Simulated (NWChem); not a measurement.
**PBE0/6-31G(d) (spherical functions) run of C6H6 (fulvene)**

What is the vertical ionisation energy of C6H6 (fulvene) at PBE0/6-31G* (spherical functions)? 

The calculation is run with NWChem 7.3.0.

**The experiment to reproduce.**

NIST CCCBDB quotes, for the gas: dipole moment 0.42 D.

The runs below are set against these values where they give the same quantity.

## 1. The system as given

C6H6: 12 atoms, total charge 0, spin state singlet. As SMILES, `C=C1C=CC=C1`. The shape is that of a PBE0-D4/def2-TZVP optimisation.

Bond lengths: C1–C2 1.336 Å, C2–C3 1.465 Å, C3–C4 1.346 Å, C4–C5 1.466 Å, C2–C6 1.465 Å, C5–C6 1.346 Å, C1–H7 1.084 Å, C1–H8 1.084 Å, C3–H9 1.081 Å, C4–H10 1.082 Å, C5–H11 1.082 Å, C6–H12 1.081 Å. Some angles: C1–C2–C3 126.8°, C1–C2–C6 126.8°, C3–C2–C6 106.3°, C2–C3–C4 107.8°, C3–C4–C5 109.0°, C4–C5–C6 109.0°, C2–C6–C5 107.8°, C2–C1–H7 121.3°, C2–C1–H8 121.3°, C2–C3–H9 124.6°.

## 2. A single-point energy at PBE0/6-31G(d) (spherical functions)

c6h6.nw

```
start c6h6
title "C6H6 PBE0"
memory stack 880 mb heap 220 mb global 1100 mb

geometry units angstrom noautosym nocenter noautoz
   C     -0.818100    -1.597600     0.906600
   C     -0.269900    -0.537800     0.305500
   C      0.652900     0.430400     0.902600
   C      0.964800     1.337500    -0.041700
   C      0.261500     0.997400    -1.282700
   C     -0.471600    -0.113400    -1.081700
   H     -1.493400    -2.259800     0.376500
   H     -0.605400    -1.830200     1.944100
   H      1.002400     0.394600     1.924400
   H      1.624900     2.186300     0.076600
   H      0.333200     1.561600    -2.202900
   H     -1.104400    -0.624200    -1.793300
end

basis spherical bse
   * library 6-31G*
end

dft
   xc pbe0
   grid fine
   convergence energy 1e-08
   iterations 100
   mulliken
   noprint "final vectors analysis"
end

task dft energy
```

On the command line:

```console
$ nwchem c6h6.nw > c6h6.out
```

Log:

```text
[...]
          Wavefunction type:  closed shell.
          No. of atoms     :    12
          No. of electrons :    42
[...]
          Charge           :     0
          Spin multiplicity:     1
[...]
          AO basis - number of functions:    96
[...]
              XC Information
              --------------
                         PBE0 Method XC Functional
                     Hartree-Fock (Exact) Exchange  0.250
          PerdewBurkeErnzerhof Exchange Functional  0.750
            Perdew 1991 LDA Correlation Functional  1.000 local
           PerdewBurkeErnz. Correlation Functional  1.000 non-local
[...]
 d= 0,ls=0.0,diis     1   -231.8542383989 -4.34D+02  6.95D-03  3.77D-01     2.8
[...]
 d= 0,ls=0.0,diis    10   -231.9023448958 -6.17D-09  5.46D-07  3.21D-09    25.0
         Total DFT energy =     -231.902344895831
      One electron energy =     -710.646259310584
           Coulomb energy =      311.596404680495
    Exchange-Corr. energy =      -34.516051747476
 Nuclear repulsion energy =      201.663561481734
[...]
      Total Density - Mulliken Population Analysis
     ---------------------------------------------
    Atom       Charge   Shell Charges
 -----------   ------   -------------------------------------------------------
    1 C    6     6.44   2.00  0.69  2.03  0.64  1.06  0.03
    2 C    6     5.86   2.00  0.69  2.05  0.43  0.65  0.05
    3 C    6     6.18   2.00  0.68  2.06  0.51  0.89  0.04
    4 C    6     6.19   2.00  0.69  2.05  0.53  0.89  0.04
    5 C    6     6.19   2.00  0.69  2.05  0.53  0.89  0.04
    6 C    6     6.18   2.00  0.68  2.06  0.51  0.89  0.04
    7 H    1     0.81   0.52  0.29
    8 H    1     0.81   0.52  0.29
    9 H    1     0.83   0.52  0.31
   10 H    1     0.83   0.53  0.31
[...]
```

Wall time 26 s (1 thread of Intel Xeon 6975P-C (Granite Rapids), shared host); peak memory 0.12 GiB.

## 3. The doublet cation, same level

c6h6.xyz

```xyz
12
C6H6 PBE0
C     -0.818100    -1.597600     0.906600
C     -0.269900    -0.537800     0.305500
C      0.652900     0.430400     0.902600
C      0.964800     1.337500    -0.041700
C      0.261500     0.997400    -1.282700
C     -0.471600    -0.113400    -1.081700
H     -1.493400    -2.259800     0.376500
H     -0.605400    -1.830200     1.944100
H      1.002400     0.394600     1.924400
H      1.624900     2.186300     0.076600
H      0.333200     1.561600    -2.202900
H     -1.104400    -0.624200    -1.793300
```

c6h6.nw

```
start c6h6
title "C6H6 PBE0"
memory stack 880 mb heap 220 mb global 1100 mb
charge 1

geometry units angstroms noautosym nocenter noautoz
 load c6h6.xyz
end

basis spherical bse
 * library 6-31G*
end

dft
 xc pbe0
 mult 2
 grid fine
 convergence energy 1e-08
 maxiter 100
 mulliken
 noprint "final vectors analysis"
end

task dft energy
```

On the command line:

```console
$ nwchem c6h6.nw > c6h6.out
```

Log:

```text
[...]
          Wavefunction type:  spin polarized.
          No. of atoms     :    12
          No. of electrons :    41
[...]
          Charge           :     1
          Spin multiplicity:     2
[...]
          AO basis - number of functions:    96
[...]
              XC Information
              --------------
                         PBE0 Method XC Functional
                     Hartree-Fock (Exact) Exchange  0.250
          PerdewBurkeErnzerhof Exchange Functional  0.750
            Perdew 1991 LDA Correlation Functional  1.000 local
           PerdewBurkeErnz. Correlation Functional  1.000 non-local
[...]
 d= 0,ls=0.0,diis     1   -231.5362494338 -4.33D+02  4.59D-03  1.50D-01     3.6
[...]
 d= 0,ls=0.0,diis    12   -231.6039618348 -4.51D-09  2.26D-07  6.55D-10    43.1
[...]
         Total DFT energy =     -231.603961834831
      One electron energy =     -700.819049127611
           Coulomb energy =      301.765439041967
    Exchange-Corr. energy =      -34.213913230921
 Nuclear repulsion energy =      201.663561481734
[...]
      Total Density - Mulliken Population Analysis
     ---------------------------------------------
    Atom       Charge   Shell Charges
 -----------   ------   -------------------------------------------------------
    1 C    6     6.36   2.00  0.71  2.00  0.67  0.95  0.03
    2 C    6     5.94   2.00  0.69  2.08  0.44  0.70  0.04
    3 C    6     6.04   2.00  0.72  2.01  0.53  0.75  0.04
    4 C    6     6.14   2.00  0.71  2.03  0.55  0.81  0.04
    5 C    6     6.14   2.00  0.71  2.03  0.55  0.81  0.04
    6 C    6     6.04   2.00  0.72  2.01  0.53  0.75  0.04
    7 H    1     0.74   0.51  0.22
    8 H    1     0.74   0.51  0.22
    9 H    1     0.72   0.51  0.20
   10 H    1     0.72   0.51  0.21
[...]
      <S2> =      0.7627 (Exact =     0.7500)
[...]
```

It took 44 s on 1 thread of Intel Xeon 6975P-C (Granite Rapids), shared host; peak memory 0.12 GiB.

## 4. Outcome

At PBE0/6-31G* (spherical functions):

| quantity | value |
| --- | --- |
| singlet C6H6: total energy | -231.90234 Eh |
| singlet C6H6: dipole moment | 0.60 D |
| doublet cation: total energy | -231.60396 Eh |
| doublet cation: ⟨S²⟩ | 0.763 |
| vertical ionisation energy (to the doublet cation) | 8.119 eV |

In words: The vertical ionisation energy comes to 8.12 eV (783 kJ/mol). At PBE0/6-31G*: Experiment gives 0.42 D for the dipole moment (NIST CCCBDB), so the computed value is 0.18 D (43 %) too high. Mulliken charges (doublet cation) run from -0.36 on C1 to +0.28 on H9; they depend strongly on the basis.
